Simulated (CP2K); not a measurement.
# C5H6 (SMILES C1=CCC=C1): B3LYP/6-31G(d) (spherical functions)

What is the energy change on altering one bond length of C5H6 at B3LYP/6-31G* (spherical functions)? 

The calculation is run with CP2K 2026.2.

**The experiment to reproduce.**

NIST CCCBDB quotes, for the gas: dipole moment 0.42 D.

The results are compared with them further down.

**1. The system as given**

C5H6 has 11 atoms, charge 0, and is taken as a singlet. As SMILES, `C1=CCC=C1`. The shape is that of a PBE0-D4/def2-TZVP optimisation.

Bond lengths: C1–C2 1.342 Å, C2–C3 1.493 Å, C3–C4 1.493 Å, C1–C5 1.460 Å, C4–C5 1.342 Å, C1–H6 1.082 Å, C2–H7 1.081 Å, C3–H8 1.098 Å, C3–H9 1.098 Å, C4–H10 1.081 Å, C5–H11 1.082 Å. Some angles: C1–C2–C3 109.1°, C2–C1–C5 109.2°, C2–C3–C4 103.4°, C3–C4–C5 109.1°, C1–C5–C4 109.2°, C1–C2–H7 126.8°, C3–C2–H7 124.1°, C2–C1–H6 126.1°, C5–C1–H6 124.7°, C2–C3–H8 112.0°.

**2. A single-point energy at B3LYP/6-31G(d) (spherical functions)**

molecule.xyz

```xyz
11

C     -1.190900     0.435600    -0.253200
C     -0.728000     0.015400     0.934400
C      0.696000    -0.404800     0.781800
C      0.975900    -0.162000    -0.664000
C     -0.129400     0.325400    -1.248800
H     -2.189500     0.800700    -0.455900
H     -1.275300    -0.023600     1.866100
H      0.845500    -1.456900     1.058000
H      1.366100     0.173100     1.432000
H      1.927600    -0.357200    -1.138600
H     -0.232600     0.597500    -2.291400
```

calc.inp

```
&GLOBAL
  PROJECT_NAME calc
  RUN_TYPE ENERGY
  PRINT_LEVEL MEDIUM
&END
&FORCE_EVAL
  METHOD QS
  &DFT
    BASIS_SET_FILE_NAME ./6_31gs.basis
    POTENTIAL_FILE_NAME POTENTIAL
    &QS
      METHOD GAPW
      EPS_DEFAULT 1.0E-10
    &END
    &MGRID
      CUTOFF 280
      REL_CUTOFF 50
      NGRIDS 4
    &END
    &POISSON
      PERIODIC NONE
      POISSON_SOLVER MULTIPOLE
    &END
    &SCF
      SCF_GUESS ATOMIC
      EPS_SCF 1.0E-07
      MAX_SCF 150
      ADDED_MOS 5
      &DIAGONALIZATION
        ALGORITHM STANDARD
      &END
      &MIXING
        METHOD DIRECT_P_MIXING
        ALPHA 0.4
      &END
    &END
    &XC
      &XC_FUNCTIONAL
        &HYB_GGA_XC_B3LYP
        &END
      &END
      &HF
        FRACTION 0.2
        &SCREENING
          EPS_SCHWARZ 1.0E-10
        &END
        &MEMORY
          MAX_MEMORY 1050
        &END
      &END
    &END
    &PRINT
      &MOMENTS
        PERIODIC F
        REFERENCE COM
        MAX_MOMENT 1
      &END
      &MO ON
        ENERGIES T
        OCCUPATION_NUMBERS T
        NDIGITS 6
        &EACH
          QS_SCF 0
        &END
        ADD_LAST NUMERIC
      &END
      &LOWDIN ON
      &END
      &HIRSHFELD OFF
      &END
      &MO_MOLDEN ON
        NDIGITS 8
      &END
    &END
  &END
  &SUBSYS
    &CELL
      ABC 11.1 9.3 11.2
      PERIODIC NONE
    &END
    &TOPOLOGY
      COORD_FILE_NAME molecule.xyz
      COORD_FILE_FORMAT XYZ
      &CENTER_COORDINATES
      &END
    &END
    &KIND C
      BASIS_SET 6-31Gs
      POTENTIAL ALL
      LEBEDEV_GRID 194
      RADIAL_GRID 100
    &END
    &KIND H
      BASIS_SET 6-31Gs
      POTENTIAL ALL
      LEBEDEV_GRID 194
      RADIAL_GRID 100
    &END
  &END
&END
```

Started as:

```bash
OMP_NUM_THREADS=1 cp2k.psmp calc.inp > calc.out
```

The log of the run, cut to the lines that bear on the results:

```text
CP2K| version string:                                       CP2K version 2026.2
[...]
 GLOBAL| Method name                                                        CP2K
[...]
 GLOBAL| Run type                                                         ENERGY
[...]
 DFT| Spin restricted Kohn-Sham (RKS) calculation                            RKS
 DFT| Multiplicity                                                             1
[...]
 DFT| Charge                                                                   0
[...]
 FUNCTIONAL| HYB_GGA_XC_B3LYP:
[...]
 QS| Method:                                                                GAPW
[...]
 QS| Density cutoff [a.u.]:                                                140.0
[...]
 QS| Relative density cutoff [a.u.]:                                        25.0
[...]
                             - Atoms:                                         11
[...]
                             - Spherical basis functions:                     82
[...]
 Number of electrons:                                                         36
[...]
     1 P_Mix/Diag. 0.40E+00    3.9     0.49735828      -195.2867105650 -1.95E+02
[...]
    14 DIIS/Diag.  0.49E-07    1.7     0.00000003      -194.0955897792 -2.84E-14
  *** SCF run converged in    14 steps ***
[...]
  Overlap energy of the core charge distribution:               0.00001408396343
  Self energy of the core charge distribution:               -154.02657684847242
  Core Hamiltonian energy:                                    -33.42709350199472
  Hartree energy:                                              62.58856096486611
  Exchange-correlation energy:                                 -9.54289407648272
  Hartree-Fock Exchange energy:                                -5.61608157556051
[...]
                     Mulliken Population Analysis
 #  Atom  Element  Kind  Atomic population                           Net charge
       1     C        1          6.112094                             -0.112094
       2     C        1          6.130857                             -0.130857
       3     C        1          6.346297                             -0.346297
       4     C        1          6.130789                             -0.130789
       5     C        1          6.112073                             -0.112073
       6     H        2          0.877580                              0.122420
       7     H        2          0.873874                              0.126126
       8     H        2          0.831884                              0.168116
       9     H        2          0.833134                              0.166866
      10     H        2          0.873741                              0.126259
      11     H        2          0.877677                              0.122323
 # Total charge                             36.000000                 -0.000000
[...]
  Dipole moment [Debye]
    X=  0.2821808E+00 Y= -0.1680637E+00 Z=  0.3179655E+00  Total=      0.4571362
 ENERGY| Total FORCE_EVAL ( QS ) energy [hartree]           -194.095589779182859
[...]
```

Run time: 28 s. Hardware: 1 thread of Arm Neoverse V1, shared host; peak memory 0.69 GiB.

**3. The distorted shape**

molecule.xyz

```xyz
11

C     -1.175422     0.394790    -0.096830
C     -0.712522    -0.025410     1.090770
C      0.711478    -0.445610     0.938170
C      0.991378    -0.202810    -0.507630
C     -0.113922     0.284590    -1.092430
H     -2.174022     0.759890    -0.299530
H     -1.259822    -0.064410     2.022470
H      0.860978    -1.497710     1.214370
H      1.381578     0.132290     1.588370
H      1.943078    -0.398010    -0.982230
H     -0.232600     0.597500    -2.291400
```

mol.inp

```
&GLOBAL
  PROJECT mol
  RUN_TYPE ENERGY
  PRINT_LEVEL MEDIUM
&END
&FORCE_EVAL
  METHOD QS
  &DFT
    BASIS_SET_FILE_NAME ./6_31gs.basis
    POTENTIAL_FILE_NAME POTENTIAL
    CHARGE 0
    MULTIPLICITY 1
    &QS
      METHOD GAPW
      EPS_DEFAULT 1.0E-10
    &END
    &MGRID
      CUTOFF 280
      REL_CUTOFF 50
      NGRIDS 4
    &END
    &POISSON
      PERIODIC NONE
      POISSON_SOLVER MULTIPOLE
    &END
    &SCF
      SCF_GUESS ATOMIC
      EPS_SCF 1.0E-06
      MAX_SCF 50
      &OT ON
        MINIMIZER DIIS
        PRECONDITIONER FULL_ALL
      &END
      &OUTER_SCF
        EPS_SCF 1.0E-06
        MAX_SCF 8
      &END
    &END
    &XC
      &XC_FUNCTIONAL
        &HYB_GGA_XC_B3LYP
        &END
      &END
      &HF
        FRACTION 0.2
        &SCREENING
          EPS_SCHWARZ 1.0E-10
          SCREEN_ON_INITIAL_P F
        &END
        &INTERACTION_POTENTIAL
          POTENTIAL_TYPE COULOMB
        &END
        &MEMORY
          MAX_MEMORY 1050
        &END
      &END
    &END
    &PRINT
      &MOMENTS
        PERIODIC F
        REFERENCE COM
        MAX_MOMENT 1
      &END
      &MO_CUBES
        NLUMO 3
        NHOMO -1
        WRITE_CUBE F
      &END
      &LOWDIN ON
      &END
      &HIRSHFELD OFF
      &END
    &END
  &END
  &SUBSYS
    &CELL
      ABC [angstrom] 11.1 9.3 11.3
      PERIODIC NONE
    &END
    &TOPOLOGY
      COORD_FILE_NAME molecule.xyz
      COORD_FILE_FORMAT XYZ
      &CENTER_COORDINATES
      &END
    &END
    &KIND C
      BASIS_SET 6-31Gs
      POTENTIAL ALL
      LEBEDEV_GRID 194
      RADIAL_GRID 100
    &END
    &KIND H
      BASIS_SET 6-31Gs
      POTENTIAL ALL
      LEBEDEV_GRID 194
      RADIAL_GRID 100
    &END
  &END
&END
```

Started as:

```bash
OMP_NUM_THREADS=1 cp2k.psmp -i mol.inp -o mol.out
```

The log of the run, cut to the lines that bear on the results:

```text
CP2K| version string:                                       CP2K version 2026.2
[...]
 GLOBAL| Method name                                                        CP2K
[...]
 GLOBAL| Run type                                                         ENERGY
[...]
 DFT| Spin restricted Kohn-Sham (RKS) calculation                            RKS
 DFT| Multiplicity                                                             1
[...]
 DFT| Charge                                                                   0
[...]
 FUNCTIONAL| HYB_GGA_XC_B3LYP:
[...]
 QS| Method:                                                                GAPW
[...]
 QS| Density cutoff [a.u.]:                                                140.0
[...]
 QS| Relative density cutoff [a.u.]:                                        25.0
[...]
                             - Atoms:                                         11
[...]
                             - Spherical basis functions:                     82
[...]
 Number of electrons:                                                         36
[...]
     1 OT DIIS     0.15E+00    3.9     0.22888016      -185.2426616641 -1.85E+02
[...]
    27 OT DIIS     0.15E+00    1.8     0.00000067      -194.0833055451 -7.00E-10
  *** SCF run converged in    27 steps ***
[...]
  Overlap energy of the core charge distribution:               0.00001303040749
  Self energy of the core charge distribution:               -154.02657684847242
  Core Hamiltonian energy:                                    -33.56672173369139
  Hartree energy:                                              62.70408826785965
  Exchange-correlation energy:                                 -9.50337655856885
  Hartree-Fock Exchange energy:                                -5.60440176515340
[...]
  Dipole moment [Debye]
    X=  0.2889327E+00 Y= -0.1994573E+00 Z=  0.4441894E+00  Total=      0.5661886
[...]
 HOMO - LUMO gap [eV] :    5.541861
 ENERGY| Total FORCE_EVAL ( QS ) energy [hartree]           -194.083305545086347
[...]
```

Run time: 51 s. Hardware: 1 thread of Arm Neoverse V1, shared host; peak memory 0.69 GiB.

**4. Outcome**

Level: B3LYP/6-31G* (spherical functions).

```
                                                          quantity          value
                                         first shape: total energy  -194.09559 Eh
                                        first shape: dipole moment         0.46 D
                                          first shape: HOMO energy       -5.75 eV
                                          first shape: LUMO energy       -0.22 eV
                                        first shape: HOMO–LUMO gap        5.53 eV
                                     distorted shape: total energy  -194.08331 Eh
                                    distorted shape: dipole moment         0.57 D
                                      distorted shape: HOMO energy       -5.79 eV
                                      distorted shape: LUMO energy       -0.25 eV
                                    distorted shape: HOMO–LUMO gap        5.54 eV
energy change with the C5–H11 bond stretched from 1.082 to 1.245 Å       0.334 eV
```

What this shows: With the C5–H11 bond stretched from 1.082 to 1.245 Å the energy rises by 0.33 eV (7.7 kcal/mol). The first shape isn't relaxed at this level, so the change isn't measured from a minimum. Experiment gives 0.42 D for the dipole moment (NIST CCCBDB), so the computed value is 0.04 D (9 %) too high.
